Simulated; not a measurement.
# NH₃F (doublet): inputs that go wrong at distance N1–H4 along a hydrogen transfer = 1.078 Å

2 inputs are run for NH₃F (doublet) as typed; the log has to tell whether the result can be used and what must change.

Computed with an electronic-structure code, Gaussian basis. Level: the settings change from run to run.

## (1) What is computed

The geometry derives from fragments relaxed apart (PBE0/def2-TZVP) and kept rigid, so it is no stationary point. A hydrogen atom is moved between rigid fragments.

5 atoms, charge 0, spin multiplicity 2.

Atoms are counted from 1 here; the program's logs count them from 0.

Bond lengths: N1–H2 1.012 Å, N1–H3 1.012 Å, N1–H4 1.078 Å, H4–F5 1.064 Å. Angles: H2–N1–H3 107.1°, H2–N1–H4 107.1°, H3–N1–H4 107.1°, N1–H4–F5 180.0°.

## (2) Try 1

The input, in.yaml:

```yaml
crystal:
  periodic: [false, false, false]
  atoms:
    - {symbol: N, position_ang: [-1.143022, -0.015822, -0.024626]}
    - {symbol: H, position_ang: [-1.440302, 0.952012, -0.024625]}
    - {symbol: H, position_ang: [-1.440301, -0.418121, 0.855634]}
    - {symbol: H, position_ang: [-0.065022, -0.015821, -0.024626]}
    - {symbol: F, position_ang: [0.998978, -0.015821, -0.024626]}
basis:
  gaussian: {orbitals: cc-pVDZ}
magnetization: {spin_polarized: false, initial_magnetization: 1}
correlation: {active_space: {window: {electrons: 5, orbitals: 3}, states: [{multiplicity: 2, weights: [1, 1, 1, 1]}]}}
accuracy: high
scf: {lower_state_search: full}
output: {forces: true}
```

Launch:

```
$ dft run in.yaml --threads 1 --pin off --events-out ev --progress --plain --max-ram 2393MiB
```

The log of the run:

```text
Functional definition: HF
  name "HF"
  cite "Fock, Z. Phys. 61, 126 (1930) doi:10.1007/BF01340294"
  parent pbe
  exchange = exact_x
  correlation = 0
886 factors; integrals over basis functions are off by at most 3.3e-9 eV
mean field evaluation 1: about -4230.4705 eV, gradient 2.9e1 eV
mean field evaluation 2: about -4230.4992 eV, gradient 2.9e1 eV
mean field evaluation 4: about -4232.0533 eV, gradient 4.0e0 eV
mean field evaluation 8: about -4232.1021 eV, gradient 3.9e-1 eV
mean field evaluation 16: about -4232.1028 eV, gradient 2.5e-7 eV
mean field evaluation 32: about -4232.0951 eV, gradient 8.0e-1 eV
mean field evaluation 64: about -4232.1028 eV, gradient 1.2e-4 eV
mean field evaluation 96: about -4232.0706 eV, gradient 1.1e0 eV
mean field evaluation 128: about -4232.1028 eV, gradient 2.0e-6 eV
mean field evaluation 160: about -4232.1018 eV, gradient 3.0e-1 eV
mean field -4232.10280991 eV, -155.5269096419 hartree, gradient 2.2e-8 eV, S^2 0.750000; 8 other end points of the search recorded, 0 dependent functions left out
reference -4232.10280991 eV, -155.5269096419 hartree; 10, 9 occupied and 33, 34 virtual orbitals, 886 factors
Error: 4 states are sought, and the space of determinants holds 3 states of this symmetry and spin
```

It took 0.9 s on 1 thread of Arm Neoverse V2, shared host.

**Diagnosis.** The run stopped with an error. It says: «4 states are sought, and the space of determinants holds 3 states of this symmetry and spin». Cure: ask for fewer states or enlarge the space.

## (3) Try 2

The input, in.yaml:

```yaml
crystal:
  periodic: [false, false, false]
  atoms:
    - {symbol: N, position_ang: [-1.143022, -0.015822, -0.024626]}
    - {symbol: H, position_ang: [-1.440302, 0.952012, -0.024625]}
    - {symbol: H, position_ang: [-1.440301, -0.418121, 0.855634]}
    - {symbol: H, position_ang: [-0.065022, -0.015821, -0.024626]}
    - {symbol: F, position_ang: [0.998978, -0.015821, -0.024626]}
basis:
  gaussian: {orbitals: def2-SVP, fitting: {mean_field: def2-universal-jkfit}}
magnetization: {spin_polarized: false, initial_magnetization: 1}
correlation: {active_space: {window: {electrons: 1, orbitals: 1}}}
```

Same command.

The log of the run:

```text
Functional definition: HF
  name "HF"
  cite "Fock, Z. Phys. 61, 126 (1930) doi:10.1007/BF01340294"
  parent pbe
  exchange = exact_x
  correlation = 0
208 factors; integrals over basis functions are off by at most 1.8e-1 eV
mean field evaluation 1: about -4226.7494 eV, gradient 2.9e1 eV
mean field evaluation 2: about -4227.7389 eV, gradient 1.9e1 eV
mean field evaluation 4: about -4228.3784 eV, gradient 9.7e-1 eV
mean field evaluation 8: about -4228.3837 eV, gradient 8.6e-7 eV
mean field evaluation 16: about -4228.3834 eV, gradient 1.3e-1 eV
mean field -4228.38368893 eV, -155.3902344667 hartree, gradient 8.6e-7 eV, S^2 0.750000; 2 other end points of the search recorded, 0 dependent functions left out
reference -4228.38368893 eV, -155.3902344667 hartree; 10, 9 occupied and 33, 34 virtual orbitals, 208 factors
state -4228.38368893 eV, -155.3902344667 hartree
Total energy: -4228.38368893 eV, -155.3902344667 hartree
```

Run time: 0.24 s. Hardware: 1 thread of Arm Neoverse V2, shared host.

The program accepted this input and the run converged. From the report: 1 determinant; active occupations 1.00. With so small a space the active step adds no correlation: the energy is the mean field's.

## (4) Summary

```tsv
try	level	ended	cause	time
1	CASSCF(5,3)/cc-pVDZ	stopped by an error	4 states are sought, and the space of determinants holds 3 states of this symmetry and spin	0.9 s
2	CASSCF(1,1)/def2-SVP	converged		0.24 s
```

1 stopped by an error, 1 converged.
